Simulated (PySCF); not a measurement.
**Fluoroacetylene (C2HF): geometry, NMR shifts, spin-spin couplings, electronic excitations and core binding energies**

Aim: predict the NMR shifts, spin-spin couplings, electronic excitations and core binding energies of Fluoroacetylene (C2HF) (`C#CF`).

The runs use PySCF 2.14.0, with density-fitted response routines of our own; the level of theory stands in each step. All values are computed, except where a source is named. Atoms are numbered from 0 throughout.

**Measured values to compare with.**

NIST CCCBDB Release 22 (SRD 101), experimental dipoles reports, for the gas: dipole moment 0.73 D.

How close the calculation comes is told below.

### 1 Starting geometry

4 atoms, charge 0, multiplicity 1; geometry from: MMFF94s.

Bonds of the start (Å): C0–C1 1.20, C1–F2 1.34, C0–H3 1.06.

### 2 Optimising the geometry at PBE0-D3(BJ)/def2-SVP

The job: settings as JSON, then the geometry in Å.

```
{"job": {"xc": "PBE0", "basis": "def2-SVP", "d3": "d3bj", "grid": 1, "kind": "geom"}, "charge": 0, "multiplicity": 1}
C     -0.639501     0.023547    -0.021430
C      0.506689    -0.018657    -0.373586
F      1.789235    -0.065881    -0.767635
H     -1.656423     0.060991     0.291011
```

Run with:

```
OMP_NUM_THREADS=1 python probes_run.py task.json out
```

One launch serves the whole session: the jobs run in the order shown.

The program printed:

```text
step   0  E = -176.21498894  max force = 0.068940
step   1  E = -176.21659643  max force = 0.012130
step   2  E = -176.21915012  max force = 0.005905
step   3  E = -176.21982324  max force = 0.001674
step   4  E = -176.21984091  max force = 0.000778
step   5  E = -176.21987055  max force = 0.001971
step   6  E = -176.21987877  max force = 0.001886
step   7  E = -176.21989146  max force = 0.001507
step   8  E = -176.21990433  max force = 0.001048
step   9  E = -176.21991128  max force = 0.001175
step  10  E = -176.21991674  max force = 0.000478
step  11  E = -176.21991747  max force = 0.000070
optimisation converged
```

Run time: 8.9 s. Hardware: 1 thread, shared host.

Relaxation path:

```csv
step,energy from step 0 (eV),largest force component (eV/Å)
0,0.0000,3.5450
1,-0.0437,0.6237
2,-0.1132,0.3036
3,-0.1315,0.0861
4,-0.1320,0.0400
5,-0.1328,0.1014
6,-0.1331,0.0970
7,-0.1334,0.0775
8,-0.1338,0.0539
9,-0.1339,0.0604
10,-0.1341,0.0246
11,-0.1341,0.0036
```

Distances of close pairs at the start and the end, largest changes first:

```
 bond  before (Å)  after (Å)  change (Å)
C1–F2       1.343      1.270      -0.072
C0–H3       1.064      1.073      +0.008
C0–C1       1.200      1.204      +0.004
```

The end geometry stands in the next job.

```
                         at the end point         value
  point group (found at 0.08 Å tolerance)           C∞v
rotational constants (GHz, main isotopes)  9.716, 9.716
                        dipole moment (D)          0.52
```

### 3 Shielding tensors: PBE0/pcSseg-1

The job: settings as JSON, then the geometry in Å.

```
{"job": {"kind": "nmr", "xc": "PBE0", "basis": "pcSseg-1"}, "charge": 0, "multiplicity": 1}
C     -0.611726    -0.000086     0.005223
C      0.519015    -0.000136    -0.407178
F      1.712127     0.000228    -0.842731
H     -1.619416    -0.000006     0.373046
```

Level: GIAO PBE0/pcSseg-1 NMR shielding, non-relativistic, gas phase.

The program printed:

```text
coarse grid: 3880 points
cycle   1  E = -176.2761717212  dE =  4.560e-01  |g| = 4.297e-01  |ddm| = 1.872e+00
cycle   2  E = -176.2172142863  dE =  5.896e-02  |g| = 6.380e-01  |ddm| = 5.797e-01
cycle   3  E = -176.3062204186  dE = -8.901e-02  |g| = 1.639e-01  |ddm| = 4.480e-01
cycle   4  E = -176.3126802803  dE = -6.460e-03  |g| = 3.372e-02  |ddm| = 1.288e-01
cycle   5  E = -176.3128202123  dE = -1.399e-04  |g| = 8.848e-03  |ddm| = 2.174e-02
cycle   6  E = -176.3128345746  dE = -1.436e-05  |g| = 1.960e-03  |ddm| = 7.716e-03
cycle   7  E = -176.3128354618  dE = -8.872e-07  |g| = 1.335e-04  |ddm| = 1.386e-03
final grid: 39392 points
cycle   8  E = -176.3369294781  dE = -9.880e-06  |g| = 2.338e-03  |ddm| = 1.108e-02
cycle   9  E = -176.3369298095  dE = -3.314e-07  |g| = 2.148e-03  |ddm| = 3.538e-03
cycle  10  E = -176.3369308588  dE = -1.049e-06  |g| = 5.484e-04  |ddm| = 1.695e-03
cycle  11  E = -176.3369308998  dE = -4.098e-08  |g| = 1.010e-04  |ddm| = 3.854e-04
cycle  12  E = -176.3369309002  dE = -4.014e-10  |g| = 8.277e-05  |ddm| = 1.100e-04
cycle  13  E = -176.3369309019  dE = -1.673e-09  |g| = 5.685e-06  |ddm| = 5.072e-05
cycle  14  E = -176.3369309019  dE = -7.645e-12  |g| = 4.317e-07  |ddm| = 3.773e-06
converged SCF energy = -176.3369309019

GIAO shielding tensors (ppm)
atom      isotropic    diamagn.    paramagn.     s11        s22        s33       span
  0 C      169.429     259.769     -90.339    113.518    113.519    281.250    167.732
  1 C       90.031     260.328    -170.297     -8.204     -8.203    286.501    294.705
  2 F      396.587     471.645     -75.057    350.308    350.326    489.128    138.821
  3 H       30.059      30.237      -0.178     24.791     24.791     40.597     15.806
```

It took 2.7 s on 1 thread, shared host.

Shifts follow as δ = σ(reference) − σ, with reference shieldings (ppm) from runs at the same level and on the same kind of geometry: 1H TMS 31.27, 13C TMS 184.4, 19F CFCl3 177.2. The references are single molecules in the gas phase, so shifts against H2O, NH3, PH3, H3PO4 or CFCl3 are not on the usual liquid scales and can be off by tens of ppm.

| atoms | environment | σ (ppm) | δ (ppm) | δ scaled to CDCl3 |
| --- | --- | --- | --- | --- |
| C1 | alkyne carbon | 90.0 | 94.4 | 91.1 |
| C0 | terminal alkyne carbon | 169.4 | 15.0 | 14.0 |
| H3 | hydrogen on a terminal alkyne carbon | 30.06 | 1.21 | 1.36 |
| F2 | fluorine bonded to C | 396.6 | -219.3 | – |

The scaled column applies a straight-line fit of computed shieldings to shifts measured in CDCl3, and one for carbons that bear F (root-mean-square error 0.21 ppm for H, 2.0 ppm for C).

Charges from the same density, by scheme (e):

```csv
atoms,Mulliken,IAO,Hirshfeld,ESP fit
C0,-0.23,-0.32,-0.14,-0.63
C1,0.28,0.26,0.05,0.32
F2,-0.17,-0.16,0.00,-0.05
```

Mayer bond orders: C0–C1 2.70, C1–F2 1.09.

### 4 Indirect couplings: B3LYP/pcJ-1

The job: settings as JSON, then the geometry in Å.

```
{"job": {"kind": "j", "xc": "B3LYP", "basis": "pcJ-1"}, "charge": 0, "multiplicity": 1}
C     -0.611726    -0.000086     0.005223
C      0.519015    -0.000136    -0.407178
F      1.712127     0.000228    -0.842731
H     -1.619416    -0.000006     0.373046
```

Method: B3LYP/pcJ-1 indirect spin-spin coupling, non-relativistic, gas phase.

The program printed:

```text
coarse grid: 3880 points
cycle   1  E = -176.4825438172  dE =  4.353e-01  |g| = 4.690e-01  |ddm| = 1.892e+00
cycle   2  E = -176.4026377096  dE =  7.991e-02  |g| = 7.231e-01  |ddm| = 6.342e-01
cycle   3  E = -176.5136551750  dE = -1.110e-01  |g| = 2.048e-01  |ddm| = 5.055e-01
cycle   4  E = -176.5235964229  dE = -9.941e-03  |g| = 4.311e-02  |ddm| = 1.504e-01
cycle   5  E = -176.5238066978  dE = -2.103e-04  |g| = 1.326e-02  |ddm| = 2.643e-02
cycle   6  E = -176.5238380409  dE = -3.134e-05  |g| = 2.261e-03  |ddm| = 9.448e-03
cycle   7  E = -176.5238391687  dE = -1.128e-06  |g| = 1.436e-04  |ddm| = 1.562e-03
final grid: 39392 points
cycle   8  E = -176.5499633402  dE = -6.461e-05  |g| = 2.232e-03  |ddm| = 6.959e-03
cycle   9  E = -176.5499631887  dE =  1.515e-07  |g| = 2.057e-03  |ddm| = 2.428e-03
cycle  10  E = -176.5499639182  dE = -7.295e-07  |g| = 9.647e-04  |ddm| = 1.704e-03
cycle  11  E = -176.5499640525  dE = -1.343e-07  |g| = 4.249e-04  |ddm| = 7.772e-04
cycle  12  E = -176.5499640919  dE = -3.936e-08  |g| = 1.366e-04  |ddm| = 3.098e-04
cycle  13  E = -176.5499640956  dE = -3.664e-09  |g| = 6.814e-06  |ddm| = 7.464e-05
cycle  14  E = -176.5499640956  dE = -1.148e-11  |g| = 7.583e-07  |ddm| = 5.703e-06
converged SCF energy = -176.5499640956

Indirect spin-spin couplings (Hz)
  i      j    bonds     total        FC       PSO       DSO        SD
  0 C    1 C    1    298.678   271.892    13.458     0.171    13.158
  0 C    2 F    2     36.653     6.663     2.680    -0.874    28.183
  0 C    3 H    1    307.268   307.056    -0.945     0.438     0.719
  1 C    2 F    1   -386.424  -332.465   -36.026     0.518   -18.450
  1 C    3 H    2     72.085    66.466     5.888    -1.077     0.809
  2 F    3 H    3     17.128    -0.223    16.896    -2.567     3.021
```

It took 3.1 s on 1 thread, shared host.

Couplings of 1 Hz or more, nine at most for each number of bonds (isotopes 13C, 19F, 1H):

```csv
pair,bonds,J (Hz),Fermi contact (Hz),measured size
C1–F2,1,-386.4,-332.5,–
C0–H3,1,307.3,307.1,275.5
C0–C1,1,298.7,271.9,–
C1–H3,2,72.1,66.5,–
C0–F2,2,36.7,6.7,–
F2–H3,3,17.1,-0.2,21.0
```

Measured values: Jessen and Sauer, arXiv:2312.00705; CC3 and CCSD from Faber, Sauer, Gauss 2017; liquid or solution (compiled); San Fabian, Garcia de la Vega, Suardiaz et al., Magn. Reson. Chem. 2013, 51, 775 (SI).

Shifts (PBE0/pcSseg-1, scaled to CDCl3) and these couplings together give the proton spectrum at 600 MHz below. H–H couplings in it are scaled by factors fitted to measured ones, so they differ from the table.

1H NMR δ 1.36 (d, J = 17.1 Hz, 1H).

### 5 Excited states and response: CAM-B3LYP/def2-SVPD

The job: settings as JSON, then the geometry in Å.

```
{"job": {"kind": "uv", "xc": "CAM-B3LYP", "basis": "def2-SVPD", "ip": true}, "charge": 0, "multiplicity": 1}
C     -0.611726    -0.000086     0.005223
C      0.519015    -0.000136    -0.407178
F      1.712127     0.000228    -0.842731
H     -1.619416    -0.000006     0.373046
```

With the program's defaults for keys left out, this is: TDDFT CAM-B3LYP/def2-SVPD, vertical, gas phase, core orbitals frozen in the response.

The program printed:

```text
coarse grid: 3880 points
cycle   1  E = -176.2895809545  dE =  4.447e-01  |g| = 4.098e-01  |ddm| = 6.240e+00
cycle   2  E = -176.2734703781  dE =  1.611e-02  |g| = 4.820e-01  |ddm| = 1.242e+00
cycle   3  E = -176.3226650084  dE = -4.919e-02  |g| = 8.793e-02  |ddm| = 7.124e-01
cycle   4  E = -176.3244731981  dE = -1.808e-03  |g| = 3.057e-02  |ddm| = 1.103e-01
cycle   5  E = -176.3246235722  dE = -1.504e-04  |g| = 6.944e-03  |ddm| = 6.042e-02
cycle   6  E = -176.3246327998  dE = -9.228e-06  |g| = 1.325e-03  |ddm| = 3.307e-02
final grid: 39392 points
cycle   7  E = -176.3522208383  dE = -9.972e-06  |g| = 1.042e-03  |ddm| = 4.178e-02
cycle   8  E = -176.3522206659  dE =  1.724e-07  |g| = 1.450e-03  |ddm| = 4.573e-03
cycle   9  E = -176.3522211284  dE = -4.624e-07  |g| = 1.307e-04  |ddm| = 1.556e-03
cycle  10  E = -176.3522211330  dE = -4.656e-09  |g| = 6.531e-05  |ddm| = 3.837e-04
cycle  11  E = -176.3522211338  dE = -7.526e-10  |g| = 1.519e-05  |ddm| = 6.278e-05
converged SCF energy = -176.3522211338

Static polarisability (au): isotropic 23.052, principal 18.108 18.108 32.940

Singlet excitations
state   eV       nm        f      main configurations
  1   7.0967    174.7   0.00001   H->L+2 0.49, H-1->L+3 0.49
  2   7.1847    172.6   0.04632   H-1->L 0.54, H->L 0.42
  3   7.1847    172.6   0.04632   H->L 0.54, H-1->L 0.42
  4   7.3632    168.4   0.00000   H-1->L+3 0.49, H->L+2 0.49
  5   7.3632    168.4   0.00000   H->L+3 0.49, H-1->L+2 0.49
  6   8.7678    141.4   0.00723   H-1->L+1 0.97
  7   8.7678    141.4   0.00723   H->L+1 0.97
  8   9.8036    126.5   0.04329   H->L+4 0.86, H->L+7 0.11
  9   9.8037    126.5   0.04329   H-1->L+4 0.86, H-1->L+7 0.11
 10  10.6121    116.8   0.00000   H->L+5 0.47, H-1->L+6 0.47

Triplet excitations (Tamm-Dancoff, eV): 5.8228 6.3876 6.3876 6.6918
Vertical ionisation energy (delta-SCF) = 11.3122 eV
```

Run time: 5.1 s. Hardware: 1 thread, shared host.

The orbitals next to the gap, with their largest atomic shares:

| orbital | eV | atoms |
| --- | --- | --- |
| HOMO−3 | -16.54 | F2 82 %, C1 14 % |
| HOMO−2 | -16.40 | C0 50 %, H3 36 %, C1 11 % |
| HOMO−1 | -9.74 | C0 44 %, C1 39 %, F2 13 % |
| HOMO | -9.74 | C0 44 %, C1 39 %, F2 13 % |
| LUMO | 1.05 | C1 58 %, C0 22 %, F2 18 % |
| LUMO+1 | 2.17 | H3 42 %, C0 37 %, F2 14 % |
| LUMO+2 | 2.55 | C0 39 %, C1 32 %, H3 18 % |

With each of the 10 states as a Gaussian band of 0.4 eV half-width at 1/e, the curve within the window shown has maxima at 173 nm (ε 3,800), 142 nm (ε 590), 127 nm (ε 3,500) L/(mol cm). Beyond the last state computed it falls off for lack of states. The curve at chosen wavelengths:

nm, ε (L/mol/cm) and a bar:
```
      114          2 
      117         48 
      120        490 ####
      123       1941 ################
      126       3412 ###########################
      129       2967 ########################
      132       1437 ###########
      136        471 ####
      139        517 ####
      142        588 #####
      145        462 ####
      148        250 ##
      151        101 #
      154         56 
      157        139 #
      160        450 ####
      163       1122 #########
      166       2127 #################
      169       3144 #########################
      173       3751 ##############################
      176       3403 ###########################
      179       2590 #####################
      182       1683 #############
      185        948 ########
      188        470 ####
      191        208 ##
```

Further results of this job:

```csv
property,computed,measured
dipole moment (D),0.71,0.73
polarisability (Å³),3.42,–
HOMO–LUMO gap (eV),10.79,–
−ε(HOMO) (eV),9.74,–
```

Measured: gas; NIST CCCBDB Release 22 (SRD 101), experimental dipoles.

### 6 Nuclear shieldings: WP04/pcSseg-2

The job: settings as JSON, then the geometry in Å.

```
{"job": {"kind": "nmr", "xc": "WP04", "basis": "pcSseg-2", "pop": false}, "charge": 0, "multiplicity": 1}
C     -0.611726    -0.000086     0.005223
C      0.519015    -0.000136    -0.407178
F      1.712127     0.000228    -0.842731
H     -1.619416    -0.000006     0.373046
```

Method: GIAO WP04/pcSseg-2 NMR shielding, non-relativistic, gas phase.

The program printed:

```text
coarse grid: 3880 points
cycle   1  E = -180.0566391958  dE =  4.497e-01  |g| = 6.886e-01  |ddm| = 1.775e+00
cycle   2  E = -179.9682984920  dE =  8.834e-02  |g| = 9.383e-01  |ddm| = 8.669e-01
cycle   3  E = -180.1119644393  dE = -1.437e-01  |g| = 2.924e-01  |ddm| = 6.569e-01
cycle   4  E = -180.1330507146  dE = -2.109e-02  |g| = 7.180e-02  |ddm| = 1.940e-01
cycle   5  E = -180.1339200924  dE = -8.694e-04  |g| = 1.767e-02  |ddm| = 3.989e-02
cycle   6  E = -180.1339884732  dE = -6.838e-05  |g| = 1.846e-03  |ddm| = 1.231e-02
cycle   7  E = -180.1339890391  dE = -5.659e-07  |g| = 1.704e-04  |ddm| = 1.180e-03
final grid: 39392 points
cycle   8  E = -180.1338860004  dE = -4.582e-05  |g| = 2.659e-03  |ddm| = 2.663e-02
cycle   9  E = -180.1338863694  dE = -3.690e-07  |g| = 2.113e-03  |ddm| = 4.681e-03
cycle  10  E = -180.1338873586  dE = -9.892e-07  |g| = 6.518e-04  |ddm| = 2.052e-03
cycle  11  E = -180.1338873937  dE = -3.510e-08  |g| = 5.305e-04  |ddm| = 6.207e-04
cycle  12  E = -180.1338874582  dE = -6.449e-08  |g| = 7.863e-05  |ddm| = 3.139e-04
cycle  13  E = -180.1338874591  dE = -8.976e-10  |g| = 2.856e-05  |ddm| = 4.806e-05
converged SCF energy = -180.1338874591

GIAO shielding tensors (ppm)
atom      isotropic    diamagn.    paramagn.     s11        s22        s33       span
  0 C      163.510     263.471     -99.961    104.214    104.214    282.104    177.890
  1 C       81.962     268.898    -186.936    -20.673    -20.673    287.232    307.905
  2 F      396.174     465.004     -68.830    348.244    348.245    492.031    143.787
  3 H       30.559      30.066       0.492     25.504     25.504     40.668     15.164
```

Run time: 3.9 s. Hardware: 1 thread, shared host.

This run: δ C1 90.1, C0 8.6, F2 -218.8, H3 1.05 ppm.

### 7 Core-electron binding energies: SCAN, X2C

The job: settings as JSON, then the geometry in Å.

```
{"job": {"kind": "xps"}, "charge": 0, "multiplicity": 1}
C     -0.611726    -0.000086     0.005223
C      0.519015    -0.000136    -0.407178
F      1.712127     0.000228    -0.842731
H     -1.619416    -0.000006     0.373046
```

With the program's defaults for keys left out, this is: delta-SCF UKS SCAN, pcX-2 on the ionised atom, pcseg-1 elsewhere, spin-free X2C.

The program printed:

```text
ground state, core basis on atom 0 (C), 78 functions
  cycle   1  E = -176.53665320  |g| = 4.62e-01
  cycle   2  E = -176.42942979  |g| = 7.69e-01
  cycle   3  E = -176.55947759  |g| = 2.89e-01
  cycle   4  E = -176.58100371  |g| = 3.91e-02
  cycle   5  E = -176.58114685  |g| = 2.09e-02
  cycle   6  E = -176.58121761  |g| = 5.92e-03
  cycle   7  E = -176.58122519  |g| = 1.00e-03
  cycle   8  E = -176.58122544  |g| = 4.80e-05
  E(ground) = -176.57903002 Eh
hole in C 1s of atom 0
  cycle   1  E = -165.32212755  |g| = 1.50e+00
  cycle   2  E = -164.31180416  |g| = 1.98e+00
  cycle   3  E = -165.55870908  |g| = 8.62e-01
  cycle   4  E = -165.84960535  |g| = 2.21e-01
  cycle   5  E = -165.87061803  |g| = 4.56e-02
  cycle   6  E = -165.87087074  |g| = 4.88e-02
  cycle   7  E = -165.87188082  |g| = 8.50e-03
  cycle   8  E = -165.87203166  |g| = 4.99e-03
  cycle   9  E = -165.87212747  |g| = 2.03e-03
  cycle  10  E = -165.87213220  |g| = 3.13e-04
  E(ion) = -165.87016836 Eh   <S^2> = 0.8197   hole on atom = 1.000   binding energy = 291.403 eV
ground state, core basis on atom 1 (C), 78 functions
  cycle   1  E = -176.58469364  |g| = 6.11e-02
  cycle   2  E = -176.58386071  |g| = 6.24e-02
  cycle   3  E = -176.58407427  |g| = 5.52e-02
  cycle   4  E = -176.58483732  |g| = 5.38e-03
  cycle   5  E = -176.58484344  |g| = 1.18e-03
  cycle   6  E = -176.58484356  |g| = 1.57e-04
  E(ground) = -176.58341943 Eh
hole in C 1s of atom 1
  cycle   1  E = -165.24154395  |g| = 1.50e+00
  cycle   2  E = -164.24068383  |g| = 2.03e+00
  cycle   3  E = -165.51097026  |g| = 7.87e-01
  cycle   4  E = -165.71083486  |g| = 3.75e-01
  cycle   5  E = -165.76219364  |g| = 2.46e-01
  cycle   6  E = -165.78465955  |g| = 2.48e-02
  cycle   7  E = -165.78556628  |g| = 1.31e-02
  cycle   8  E = -165.78606269  |g| = 8.87e-03
  cycle   9  E = -165.78636591  |g| = 3.88e-03
  cycle  10  E = -165.78640501  |g| = 1.18e-03
  cycle  11  E = -165.78640757  |g| = 2.45e-04
  E(ion) = -165.78465064 Eh   <S^2> = 0.8741   hole on atom = 1.000   binding energy = 293.849 eV
ground state, core basis on atom 2 (F), 78 functions
  cycle   1  E = -176.62216468  |g| = 1.22e-01
  cycle   2  E = -176.61973682  |g| = 1.18e-01
  cycle   3  E = -176.62018782  |g| = 1.01e-01
  cycle   4  E = -176.62247651  |g| = 2.43e-02
  cycle   5  E = -176.62260104  |g| = 6.03e-04
  cycle   6  E = -176.62260068  |g| = 1.71e-04
  E(ground) = -176.62158191 Eh
hole in F 1s of atom 2
  cycle   1  E = -150.17794843  |g| = 2.58e+00
  cycle   2  E = -149.78376020  |g| = 2.25e+00
  cycle   3  E = -150.49970302  |g| = 1.01e+00
  cycle   4  E = -150.83892323  |g| = 6.32e-01
  cycle   5  E = -151.05061212  |g| = 7.62e-02
  cycle   6  E = -151.05313497  |g| = 2.22e-02
  cycle   7  E = -151.05337482  |g| = 4.12e-03
  cycle   8  E = -151.05338445  |g| = 1.12e-03
  cycle   9  E = -151.05338660  |g| = 5.98e-04
  cycle  10  E = -151.05338751  |g| = 4.40e-04
  E(ion) = -151.05919603 Eh   <S^2> = 0.7569   hole on atom = 1.000   binding energy = 695.588 eV
```

Run time: 5.1 s. Hardware: 1 thread, shared host.

The holes in one table. −ε is the ground-state orbital energy:

```
     hole  stands for             environment          ΔSCF (eV)  −ε (eV)   ⟨S²⟩
C1s on C0          C0  terminal alkyne carbon             291.40    274.0  0.820
C1s on C1          C1           alkyne carbon  293.85 (doubtful)    276.3  0.874
F1s on F2          F2    fluorine bonded to C             695.59    669.2  0.757
```

Doubtful: the ion did not converge, its hole moved, or its ⟨S²⟩ is well above 0.75.

### 8 Side by side: NMR shifts

Shifts (ppm), with basis size and wall time:

| run | C1 | C0 | H3 | F2 | functions | time |
| --- | --- | --- | --- | --- | --- | --- |
| PBE0/pcSseg-1 | 94.4 | 15.0 | 1.21 | -219.3 | 56 | 2.7 s |
| WP04/pcSseg-2 | 90.1 | 8.6 | 1.05 | -218.8 | 122 | 3.9 s |

### 9 Summary of results

| quantity | value |
| --- | --- |
| point group | C∞v |
| rotational constants (main isotopes) | 9.72, 9.72 GHz |
| 13C shifts against TMS (PBE0/pcSseg-1) | 94.4, 15.0 ppm |
| 1H shifts against TMS (PBE0/pcSseg-1) | 1.21 ppm |
| 19F shifts against CFCl3 (PBE0/pcSseg-1) | -219.3 ppm |
| largest coupling of the table (B3LYP/pcJ-1) | 1J(C,F) C1–F2, -386.4 Hz |
| lowest singlet (CAM-B3LYP/def2-SVPD) | 7.10 eV (175 nm), f = 0.000 |
| brightest single state of those computed | state 2, 7.18 eV, f = 0.046 |
| lowest triplet | 5.82 eV |
| vertical ionisation energy (ΔSCF) | 11.31 eV |
| C1s binding energies, SCAN/pcX-2 (standing for 1 of 2 atoms) | C0 291.40 eV |
| F1s binding energies, SCAN/pcX-2 | F2 695.59 eV |
| range of the shift of C0 | 8.6 to 15.0 ppm |

What this shows: Relaxing lowered the energy by 0.134 eV in 11 steps; the close pair that moved most is C1–F2, from 1.343 to 1.270 Å. At PBE0/pcSseg-1: The largest span, 295 ppm, is at C1, where the paramagnetic term is -170 ppm. Of the pairs tabulated at B3LYP/pcJ-1, C1–F2 couples most strongly (-386.4 Hz; Fermi contact -332.5 Hz). The 2 measured couplings differ from the computed sizes by 17.8 Hz on average; vibrational averaging and surroundings are not included. The lowest singlet, at 7.10 eV, is HOMO→LUMO+2 0.49, HOMO−1→LUMO+3 0.49 and is dark; of the 10 states computed, the strongest absorption comes from states 2 to 3 together at 7.18 eV. The lowest triplet lies 1.27 eV below the lowest singlet (triplets in Tamm-Dancoff, singlets in full TDDFT). ΔSCF puts the ionisation energy at 11.31 eV, 1.57 eV above −ε(HOMO). The dipole moment, 0.71 D, compares with 0.73 D measured. Across the 2 runs the shift of C0 moves most, between 8.6 (WP04/pcSseg-2) and 15.0 ppm (PBE0/pcSseg-1).
